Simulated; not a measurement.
# AlNH₃ (quartet): PBE0, B3LYP, r2SCANh over a scan of the distance Al1–H4 along a hydrogen transfer, cc-pVDZ

How well do these functionals follow the top wave-function level for AlNH₃ (quartet) over a scan of the distance Al1–H4 along a hydrogen transfer?

The runs use an electronic-structure code, Gaussian basis; cc-pVDZ, all electrons in the functionals.

The runs, in order: PBE0, B3LYP, r2SCANh, at 1.475 Å; 1.586 Å; 1.685 Å; 1.784 Å; 1.884 Å; 1.983 Å; 2.082 Å; 2.182 Å; 2.281 Å.

23 further runs of the same task are left out: 18 for a known fault of the program, 4 that didn't finish, 1 set aside as unsound or not needed.

### 1 What is computed

The geometry derives from fragments relaxed apart (PBE0/def2-TZVP) and kept rigid, so it is no stationary point. A hydrogen atom is moved between rigid fragments.

5 atoms, charge 0, spin multiplicity 4.

Atoms are counted from 1 here; the program's logs count them from 0.

Bond lengths: Al1–H2 1.586 Å, Al1–H3 1.586 Å, Al1–H4 1.586 Å. Angles: H2–Al1–H3 120.0°, H2–Al1–H4 120.0°, H3–Al1–H4 120.0°.

No dispersion term is added. B3LYP takes the VWN-RPA correlation.

The geometry shown and the zero of energy belong to the point 1.586 Å. The yardstick, UCCSDT(Q), and other wave-function levels (R restricted, U unrestricted, valence and pair active spaces) come from earlier runs.

### 2 PBE0, 1.475 Å

in.yaml

```yaml
crystal:
  periodic: [false, false, false]
  atoms:
    - {symbol: Al, position_ang: [-1.054359, 0.000000, 0.000000]}
    - {symbol: H, position_ang: [-1.847283, 1.373384, 0.000000]}
    - {symbol: H, position_ang: [-1.847283, -1.373384, 0.000000]}
    - {symbol: H, position_ang: [0.420641, 0.000000, 0.000000]}
    - {symbol: N, position_ang: [2.266641, 0.000000, 0.000000]}
basis:
  gaussian: {orbitals: cc-pVDZ}
magnetization: {spin_polarized: true, initial_magnetization: 3}
hamiltonian: {xc: {name: PBE0}}
output: {orbitals: {seedname: orbitals}}
```

Launch:

```bash
dft run in.yaml --threads 1 --pin off --events-out ev --progress --plain --max-ram 2393MiB
```

The program printed (excerpt; [...] marks lines left out):

```text
Functional definition: PBE0
  name "PBE0"
  cite "Adamo & Barone, J. Chem. Phys. 110, 6158 (1999) doi:10.1063/1.478522"
  cite "Perdew, Burke & Ernzerhof, Phys. Rev. Lett. 77, 3865 (1996) doi:10.1103/PhysRevLett.77.3865"
  parent pbe
[...]
444 factors; integrals over basis functions are off by at most 1.8e-3 eV
[...]
mean field -8124.95784571 eV, -298.5866935355 hartree, gradient 3.2e-5 eV, S^2 3.753438; 0 other end points of the search recorded, 0 dependent functions left out
reference -8124.95787435 eV, -298.5866945882 hartree; 13, 10 occupied and 34, 37 virtual orbitals, 444 factors
Total energy: -8124.95787435 eV, -298.5866945882 hartree
```

It took 1.4 s on 1 thread of Arm Neoverse V2, shared host.

From the report: ⟨S²⟩ of the determinant 3.753 (pure quartet: 3.75).

### 3 PBE0, 1.586 Å

in.yaml

```yaml
crystal:
  periodic: [false, false, false]
  atoms:
    - {symbol: Al, position_ang: [-1.056898, 0.000000, 0.000000]}
    - {symbol: H, position_ang: [-1.849822, 1.373384, 0.000000]}
    - {symbol: H, position_ang: [-1.849822, -1.373384, 0.000000]}
    - {symbol: H, position_ang: [0.528950, 0.000000, 0.000000]}
    - {symbol: N, position_ang: [2.264102, 0.000000, 0.000000]}
basis:
  gaussian: {orbitals: cc-pVDZ}
magnetization: {spin_polarized: true, initial_magnetization: 3}
hamiltonian: {xc: {name: PBE0}}
output: {forces: true, orbitals: {seedname: orbitals}}
```

Launched as before.

The program printed:

```text
Functional definition: PBE0
  name "PBE0"
  cite "Adamo & Barone, J. Chem. Phys. 110, 6158 (1999) doi:10.1063/1.478522"
  cite "Perdew, Burke & Ernzerhof, Phys. Rev. Lett. 77, 3865 (1996) doi:10.1103/PhysRevLett.77.3865"
  parent pbe
  parameter a = 0.25
  parameter kappa = 0.804
  parameter beta = 0.06672455060314922
  exchange = (1 - a)*pbe_x(kappa = kappa, mu = beta*pi^2/3) + a*exact_x
  correlation = pbe_c(beta = beta)
446 factors; integrals over basis functions are off by at most 2.1e-3 eV
mean field evaluation 1: about -8124.4947 eV, gradient 7.8e0 eV
mean field evaluation 2: about -8124.9056 eV, gradient 3.9e0 eV
mean field evaluation 4: about -8124.9961 eV, gradient 9.4e-1 eV
mean field evaluation 8: about -8125.0417 eV, gradient 4.2e-2 eV
mean field evaluation 16: about -8125.0417 eV, gradient 4.5e-5 eV
mean field -8125.04170073 eV, -298.5897751509 hartree, gradient 4.5e-5 eV, S^2 3.755175; 0 other end points of the search recorded, 0 dependent functions left out
the calculation of the forces begins
reference -8125.04172940 eV, -298.5897762044 hartree; 13, 10 occupied and 34, 37 virtual orbitals, 446 factors
Total energy: -8125.04172940 eV, -298.5897762044 hartree
Atom 0 at    -1.056898     0.000000     0.000000 Å, force    -0.504789     0.000000    -0.000000 eV/Å
Atom 1 at    -1.849822     1.373384     0.000000 Å, force    -0.082293     0.139552     0.000000 eV/Å
Atom 2 at    -1.849822    -1.373384     0.000000 Å, force    -0.082293    -0.139552     0.000000 eV/Å
Atom 3 at     0.528950     0.000000     0.000000 Å, force     0.009501    -0.000000    -0.000000 eV/Å
Atom 4 at     2.264102     0.000000     0.000000 Å, force     0.659874     0.000000     0.000000 eV/Å
Dipole moment:    -0.086094    -0.000000    -0.000000 e Å
```

Wall time 1.6 s (1 thread of Arm Neoverse V2, shared host).

From the report: ⟨S²⟩ of the determinant 3.755 (pure quartet: 3.75).

### 4 PBE0, 1.685 Å

in.yaml

```yaml
crystal:
  periodic: [false, false, false]
  atoms:
    - {symbol: Al, position_ang: [-1.059169, 0.000000, 0.000000]}
    - {symbol: H, position_ang: [-1.852092, 1.373384, 0.000000]}
    - {symbol: H, position_ang: [-1.852092, -1.373384, 0.000000]}
    - {symbol: H, position_ang: [0.625831, 0.000000, 0.000000]}
    - {symbol: N, position_ang: [2.261831, 0.000000, 0.000000]}
basis:
  gaussian: {orbitals: cc-pVDZ}
magnetization: {spin_polarized: true, initial_magnetization: 3}
hamiltonian: {xc: {name: PBE0}}
output: {orbitals: {seedname: orbitals}}
```

Same command.

The program printed (excerpt; [...] marks lines left out):

```text
Functional definition: PBE0
  name "PBE0"
  cite "Adamo & Barone, J. Chem. Phys. 110, 6158 (1999) doi:10.1063/1.478522"
  cite "Perdew, Burke & Ernzerhof, Phys. Rev. Lett. 77, 3865 (1996) doi:10.1103/PhysRevLett.77.3865"
  parent pbe
[...]
446 factors; integrals over basis functions are off by at most 2.0e-3 eV
[...]
mean field -8125.00175319 eV, -298.5883071058 hartree, gradient 1.4e-5 eV, S^2 3.758171; 0 other end points of the search recorded, 0 dependent functions left out
reference -8125.00178179 eV, -298.5883081569 hartree; 13, 10 occupied and 34, 37 virtual orbitals, 446 factors
Total energy: -8125.00178179 eV, -298.5883081569 hartree
```

Run time: 1.4 s. Hardware: 1 thread of Arm Neoverse V2, shared host.

From the report: ⟨S²⟩ of the determinant 3.758 (pure quartet: 3.75).

From 1.586 Å: +3.9 kJ/mol.

### 5 PBE0, 1.784 Å

in.yaml

```yaml
crystal:
  periodic: [false, false, false]
  atoms:
    - {symbol: Al, position_ang: [-1.061436, 0.000000, 0.000000]}
    - {symbol: H, position_ang: [-1.854360, 1.373384, 0.000000]}
    - {symbol: H, position_ang: [-1.854360, -1.373384, 0.000000]}
    - {symbol: H, position_ang: [0.722564, 0.000000, 0.000000]}
    - {symbol: N, position_ang: [2.259564, 0.000000, 0.000000]}
basis:
  gaussian: {orbitals: cc-pVDZ}
magnetization: {spin_polarized: true, initial_magnetization: 3}
hamiltonian: {xc: {name: PBE0}}
output: {forces: true, orbitals: {seedname: orbitals}}
```

Launched as before.

The program printed:

```text
Functional definition: PBE0
  name "PBE0"
  cite "Adamo & Barone, J. Chem. Phys. 110, 6158 (1999) doi:10.1063/1.478522"
  cite "Perdew, Burke & Ernzerhof, Phys. Rev. Lett. 77, 3865 (1996) doi:10.1103/PhysRevLett.77.3865"
  parent pbe
  parameter a = 0.25
  parameter kappa = 0.804
  parameter beta = 0.06672455060314922
  exchange = (1 - a)*pbe_x(kappa = kappa, mu = beta*pi^2/3) + a*exact_x
  correlation = pbe_c(beta = beta)
448 factors; integrals over basis functions are off by at most 1.7e-3 eV
mean field evaluation 1: about -8124.2524 eV, gradient 9.0e0 eV
mean field evaluation 2: about -8124.5777 eV, gradient 7.1e0 eV
mean field evaluation 4: about -8124.8890 eV, gradient 3.8e-1 eV
mean field evaluation 8: about -8124.9263 eV, gradient 2.6e-2 eV
mean field evaluation 16: about -8124.9263 eV, gradient 1.8e-5 eV
mean field -8124.92631434 eV, -298.5855347790 hartree, gradient 1.8e-5 eV, S^2 3.762646; 0 other end points of the search recorded, 0 dependent functions left out
the calculation of the forces begins
reference -8124.92634285 eV, -298.5855358269 hartree; 13, 10 occupied and 34, 37 virtual orbitals, 448 factors
Total energy: -8124.92634285 eV, -298.5855358269 hartree
Atom 0 at    -1.061436     0.000000     0.000000 Å, force     0.715061    -0.000000    -0.000000 eV/Å
Atom 1 at    -1.854360     1.373384     0.000000 Å, force    -0.067065     0.158833     0.000000 eV/Å
Atom 2 at    -1.854360    -1.373384     0.000000 Å, force    -0.067065    -0.158833     0.000000 eV/Å
Atom 3 at     0.722564     0.000000     0.000000 Å, force    -0.712233     0.000000     0.000000 eV/Å
Atom 4 at     2.259564     0.000000     0.000000 Å, force     0.131302    -0.000000    -0.000000 eV/Å
Dipole moment:    -0.177205    -0.000000     0.000000 e Å
```

It took 1.6 s on 1 thread of Arm Neoverse V2, shared host.

From the report: ⟨S²⟩ of the determinant 3.763 (pure quartet: 3.75).

From 1.586 Å: +11.1 kJ/mol.

Orbitals, density, ELF and potential are computed afterwards from the orbital file.

Frontier orbitals at PBE0/cc-pVDZ (alpha spin), with the share of their density that lies nearest to each atom:

```
orbital  energy (eV)                                    lies on
 HOMO-1        -8.78           H2, H3 about 43 % each; Al1 11 %
   HOMO        -6.40                 N5 35 %; H4 28 %; Al1 21 %
   LUMO        -2.03  Al1 56 %; H2, H3 about 16 % each; H4 11 %
```

ELF in a plane through or near 5 of the atoms.

Ten even steps from ' ' (0.00) to '@' (1.00):
```
                                                        
                                                        
                ..----::                                
            ..++%%@@@@%%++..                            
            --@@@@@@@@@@%%::                            
            ##@@@@@@@@@@@@--                            
          ..%%@@@@@@@@@@@@==::::..    ..::::::..        
          ..##@@@@@@@@@@**====##++::..==**##++==..      
            ::**%%@@--..::..**@@@@##==##%%%%%%**--      
              ..----..##**::--@@@@%%++##--==%%%%==      
              ..--::..####::--@@@@%%++##..==%%%%==      
            ::**%%%%==::--..++@@@@**==####%%%%**--      
          ..##@@@@@@@@@@++--==**++::..==****++==..      
          ..%%@@@@@@@@@@@@==::....    ..::::....        
            ##@@@@@@@@@@@@--                            
            --@@@@@@@@@@%%::                            
            ..++%%@@@@@@++                              
                ..----::                                
                                                        
                                                        
```
The map spans 10.4 Å across and 7.9 Å up, centred on the molecule. Atoms in the plane (x, y in Å): Al1 (-0.7, 0.0), H2 (-1.5, 1.4), H3 (-1.5, -1.4), H4 (1.1, 0.0), N5 (2.6, 0.0).

On the surface of density 0.002 e/bohr³ the electrostatic potential runs from -0.55 V near N5 to 3.59 V near Al1.

The spin density lies nearest to N5 86 %.

### 6 PBE0, 1.884 Å

in.yaml

```yaml
crystal:
  periodic: [false, false, false]
  atoms:
    - {symbol: Al, position_ang: [-1.063726, 0.000000, 0.000000]}
    - {symbol: H, position_ang: [-1.856650, 1.373384, 0.000000]}
    - {symbol: H, position_ang: [-1.856650, -1.373384, 0.000000]}
    - {symbol: H, position_ang: [0.820274, 0.000000, 0.000000]}
    - {symbol: N, position_ang: [2.257274, 0.000000, 0.000000]}
basis:
  gaussian: {orbitals: cc-pVDZ}
magnetization: {spin_polarized: true, initial_magnetization: 3}
hamiltonian: {xc: {name: PBE0}}
output: {orbitals: {seedname: orbitals}}
```

Launched as before.

The program printed (excerpt; [...] marks lines left out):

```text
Functional definition: PBE0
  name "PBE0"
  cite "Adamo & Barone, J. Chem. Phys. 110, 6158 (1999) doi:10.1063/1.478522"
  cite "Perdew, Burke & Ernzerhof, Phys. Rev. Lett. 77, 3865 (1996) doi:10.1103/PhysRevLett.77.3865"
  parent pbe
[...]
448 factors; integrals over basis functions are off by at most 1.2e-3 eV
[...]
mean field -8124.88143353 eV, -298.5838854396 hartree, gradient 1.9e-5 eV, S^2 3.766803; 0 other end points of the search recorded, 0 dependent functions left out
reference -8124.88146205 eV, -298.5838864877 hartree; 13, 10 occupied and 34, 37 virtual orbitals, 448 factors
Total energy: -8124.88146205 eV, -298.5838864877 hartree
```

It took 1.4 s on 1 thread of Arm Neoverse V2, shared host.

From the report: ⟨S²⟩ of the determinant 3.767 (pure quartet: 3.75).

From 1.586 Å: +15.5 kJ/mol.

### 7 PBE0, 1.983 Å

in.yaml

```yaml
crystal:
  periodic: [false, false, false]
  atoms:
    - {symbol: Al, position_ang: [-1.065993, 0.000000, 0.000000]}
    - {symbol: H, position_ang: [-1.858917, 1.373384, 0.000000]}
    - {symbol: H, position_ang: [-1.858917, -1.373384, 0.000000]}
    - {symbol: H, position_ang: [0.917007, 0.000000, 0.000000]}
    - {symbol: N, position_ang: [2.255007, 0.000000, 0.000000]}
basis:
  gaussian: {orbitals: cc-pVDZ}
magnetization: {spin_polarized: true, initial_magnetization: 3}
hamiltonian: {xc: {name: PBE0}}
output: {forces: true, orbitals: {seedname: orbitals}}
```

Same command.

The program printed:

```text
Functional definition: PBE0
  name "PBE0"
  cite "Adamo & Barone, J. Chem. Phys. 110, 6158 (1999) doi:10.1063/1.478522"
  cite "Perdew, Burke & Ernzerhof, Phys. Rev. Lett. 77, 3865 (1996) doi:10.1103/PhysRevLett.77.3865"
  parent pbe
  parameter a = 0.25
  parameter kappa = 0.804
  parameter beta = 0.06672455060314922
  exchange = (1 - a)*pbe_x(kappa = kappa, mu = beta*pi^2/3) + a*exact_x
  correlation = pbe_c(beta = beta)
446 factors; integrals over basis functions are off by at most 1.6e-3 eV
mean field evaluation 1: about -8124.1527 eV, gradient 1.0e1 eV
mean field evaluation 2: about -8124.3428 eV, gradient 9.4e0 eV
mean field evaluation 4: about -8124.8781 eV, gradient 3.9e-1 eV
mean field evaluation 8: about -8124.9172 eV, gradient 4.1e-2 eV
mean field evaluation 16: about -8124.9173 eV, gradient 1.4e-5 eV
mean field -8124.91728506 eV, -298.5852029591 hartree, gradient 1.4e-5 eV, S^2 3.767181; 0 other end points of the search recorded, 0 dependent functions left out
the calculation of the forces begins
reference -8124.91731372 eV, -298.5852040125 hartree; 13, 10 occupied and 34, 37 virtual orbitals, 446 factors
Total energy: -8124.91731372 eV, -298.5852040125 hartree
Atom 0 at    -1.065993     0.000000     0.000000 Å, force     0.532584    -0.000000    -0.000000 eV/Å
Atom 1 at    -1.858917     1.373384     0.000000 Å, force    -0.102292     0.204476     0.000000 eV/Å
Atom 2 at    -1.858917    -1.373384     0.000000 Å, force    -0.102292    -0.204476     0.000000 eV/Å
Atom 3 at     0.917007     0.000000     0.000000 Å, force     0.828022    -0.000000    -0.000000 eV/Å
Atom 4 at     2.255007     0.000000     0.000000 Å, force    -1.156022     0.000000     0.000000 eV/Å
Dipole moment:    -0.230818     0.000000     0.000000 e Å
```

Run time: 1.6 s. Hardware: 1 thread of Arm Neoverse V2, shared host.

From the report: ⟨S²⟩ of the determinant 3.767 (pure quartet: 3.75).

From 1.586 Å: +12.0 kJ/mol.

### 8 PBE0, 2.082 Å

in.yaml

```yaml
crystal:
  periodic: [false, false, false]
  atoms:
    - {symbol: Al, position_ang: [-1.068260, 0.000000, 0.000000]}
    - {symbol: H, position_ang: [-1.861184, 1.373384, 0.000000]}
    - {symbol: H, position_ang: [-1.861184, -1.373384, 0.000000]}
    - {symbol: H, position_ang: [1.013740, 0.000000, 0.000000]}
    - {symbol: N, position_ang: [2.252740, 0.000000, 0.000000]}
basis:
  gaussian: {orbitals: cc-pVDZ}
magnetization: {spin_polarized: true, initial_magnetization: 3}
hamiltonian: {xc: {name: PBE0}}
output: {forces: true, orbitals: {seedname: orbitals}}
```

The command is unchanged.

The program printed:

```text
Functional definition: PBE0
  name "PBE0"
  cite "Adamo & Barone, J. Chem. Phys. 110, 6158 (1999) doi:10.1063/1.478522"
  cite "Perdew, Burke & Ernzerhof, Phys. Rev. Lett. 77, 3865 (1996) doi:10.1103/PhysRevLett.77.3865"
  parent pbe
  parameter a = 0.25
  parameter kappa = 0.804
  parameter beta = 0.06672455060314922
  exchange = (1 - a)*pbe_x(kappa = kappa, mu = beta*pi^2/3) + a*exact_x
  correlation = pbe_c(beta = beta)
446 factors; integrals over basis functions are off by at most 1.4e-3 eV
mean field evaluation 1: about -8124.2349 eV, gradient 1.1e1 eV
mean field evaluation 2: about -8124.4592 eV, gradient 9.6e0 eV
mean field evaluation 4: about -8124.9941 eV, gradient 3.3e-1 eV
mean field evaluation 8: about -8125.0355 eV, gradient 3.6e-2 eV
mean field evaluation 16: about -8125.0355 eV, gradient 8.6e-5 eV
mean field -8125.03551874 eV, -298.5895479666 hartree, gradient 8.6e-5 eV, S^2 3.763725; 0 other end points of the search recorded, 0 dependent functions left out
the calculation of the forces begins
reference -8125.03554762 eV, -298.5895490283 hartree; 13, 10 occupied and 34, 37 virtual orbitals, 446 factors
Total energy: -8125.03554762 eV, -298.5895490283 hartree
Atom 0 at    -1.068260     0.000000     0.000000 Å, force     0.262746    -0.000000    -0.000000 eV/Å
Atom 1 at    -1.861184     1.373384     0.000000 Å, force    -0.130318     0.228814     0.000000 eV/Å
Atom 2 at    -1.861184    -1.373384     0.000000 Å, force    -0.130318    -0.228814     0.000000 eV/Å
Atom 3 at     1.013740     0.000000     0.000000 Å, force     1.450514     0.000000    -0.000000 eV/Å
Atom 4 at     2.252740     0.000000     0.000000 Å, force    -1.452624    -0.000000     0.000000 eV/Å
Dipole moment:    -0.238241    -0.000000    -0.000000 e Å
```

It took 1.8 s on 1 thread of Arm Neoverse V2, shared host.

From the report: ⟨S²⟩ of the determinant 3.764 (pure quartet: 3.75).

From 1.586 Å: +0.6 kJ/mol.

### 9 PBE0, 2.182 Å

in.yaml

```yaml
crystal:
  periodic: [false, false, false]
  atoms:
    - {symbol: Al, position_ang: [-1.070551, 0.000000, 0.000000]}
    - {symbol: H, position_ang: [-1.863474, 1.373384, 0.000000]}
    - {symbol: H, position_ang: [-1.863474, -1.373384, 0.000000]}
    - {symbol: H, position_ang: [1.111449, 0.000000, 0.000000]}
    - {symbol: N, position_ang: [2.250449, 0.000000, 0.000000]}
basis:
  gaussian: {orbitals: cc-pVDZ}
magnetization: {spin_polarized: true, initial_magnetization: 3}
hamiltonian: {xc: {name: PBE0}}
output: {orbitals: {seedname: orbitals}}
```

Same command.

The program printed (excerpt; [...] marks lines left out):

```text
Functional definition: PBE0
  name "PBE0"
  cite "Adamo & Barone, J. Chem. Phys. 110, 6158 (1999) doi:10.1063/1.478522"
  cite "Perdew, Burke & Ernzerhof, Phys. Rev. Lett. 77, 3865 (1996) doi:10.1103/PhysRevLett.77.3865"
  parent pbe
[...]
448 factors; integrals over basis functions are off by at most 1.0e-3 eV
[...]
mean field -8125.17220752 eV, -298.5945711867 hartree, gradient 5.4e-5 eV, S^2 3.759864; 0 other end points of the search recorded, 0 dependent functions left out
reference -8125.17223661 eV, -298.5945722560 hartree; 13, 10 occupied and 34, 37 virtual orbitals, 448 factors
Total energy: -8125.17223661 eV, -298.5945722560 hartree
```

Run time: 1.4 s. Hardware: 1 thread of Arm Neoverse V2, shared host.

From the report: ⟨S²⟩ of the determinant 3.760 (pure quartet: 3.75).

From 1.586 Å: -12.6 kJ/mol.

### 10 PBE0, 2.281 Å

in.yaml

```yaml
crystal:
  periodic: [false, false, false]
  atoms:
    - {symbol: Al, position_ang: [-1.072818, 0.000000, 0.000000]}
    - {symbol: H, position_ang: [-1.865742, 1.373384, 0.000000]}
    - {symbol: H, position_ang: [-1.865742, -1.373384, 0.000000]}
    - {symbol: H, position_ang: [1.208182, 0.000000, 0.000000]}
    - {symbol: N, position_ang: [2.248182, 0.000000, 0.000000]}
basis:
  gaussian: {orbitals: cc-pVDZ}
magnetization: {spin_polarized: true, initial_magnetization: 3}
hamiltonian: {xc: {name: PBE0}}
output: {orbitals: {seedname: orbitals}}
```

The command is unchanged.

The program printed (excerpt; [...] marks lines left out):

```text
Functional definition: PBE0
  name "PBE0"
  cite "Adamo & Barone, J. Chem. Phys. 110, 6158 (1999) doi:10.1063/1.478522"
  cite "Perdew, Burke & Ernzerhof, Phys. Rev. Lett. 77, 3865 (1996) doi:10.1103/PhysRevLett.77.3865"
  parent pbe
[...]
446 factors; integrals over basis functions are off by at most 1.6e-3 eV
[...]
mean field -8125.18830456 eV, -298.5951627420 hartree, gradient 3.7e-5 eV, S^2 3.757530; 0 other end points of the search recorded, 0 dependent functions left out
reference -8125.18833381 eV, -298.5951638170 hartree; 13, 10 occupied and 34, 37 virtual orbitals, 446 factors
Total energy: -8125.18833381 eV, -298.5951638170 hartree
```

It took 1.4 s on 1 thread of Arm Neoverse V2, shared host.

From the report: ⟨S²⟩ of the determinant 3.758 (pure quartet: 3.75).

From 1.586 Å: -14.1 kJ/mol.

The fields below are evaluated on a grid from the run's orbitals.

Frontier orbitals at PBE0/cc-pVDZ (alpha spin), with the share of their density that lies nearest to each atom:

```
orbital  energy (eV)                                    lies on
 HOMO-1        -8.95           H2, H3 about 43 % each; Al1 11 %
   HOMO        -5.74  Al1 46 %; H4 19 %; H2, H3 about 13 % each
   LUMO        -2.32   Al1 62 %; H2, H3 about 15 % each; H4 7 %
```

ELF in a plane through or near 5 of the atoms.

Ten even steps from ' ' (0.00) to '@' (1.00):
```
                                                        
                                                        
                ::--::                                  
            --**@@@@@@**::                              
          ..**@@@@@@@@%%++                              
          --@@@@@@@@@@@@##::....                        
          ++@@@@@@@@@@@@%%==--::        ::--::..        
          --@@@@@@@@@@%%**++**==....::--**##**==::      
          ..==##@@%%::::..::**++--########%%%%##==      
            ..::--::--##**..==**++@@@@%%==++@@%%++..    
            ..::--::--####..==**++@@@@%%::++@@%%++..    
          ..==##@@%%--::::::**++--########%%%%##==      
          --%%@@@@@@@@##++++**==....::--**##**==::      
          ++@@@@@@@@@@@@%%==--::        ::--::..        
          --@@@@@@@@@@@@%%::....                        
          ..**@@@@@@@@%%++                              
            --**@@@@@@**::                              
                ::--::..                                
                                                        
                                                        
```
The map spans 10.2 Å across and 7.9 Å up, centred on the molecule. Atoms in the plane (x, y in Å): Al1 (-0.8, 0.0), H2 (-1.6, 1.4), H3 (-1.6, -1.4), H4 (1.5, 0.0), N5 (2.5, 0.0).

On the surface of density 0.002 e/bohr³ the electrostatic potential runs from -1.10 V near N5 to 3.23 V near Al1.

The spin density lies nearest to N5 66 %; Al1 16 %; H4 10 %.

(Continued in part 2 of 3.)
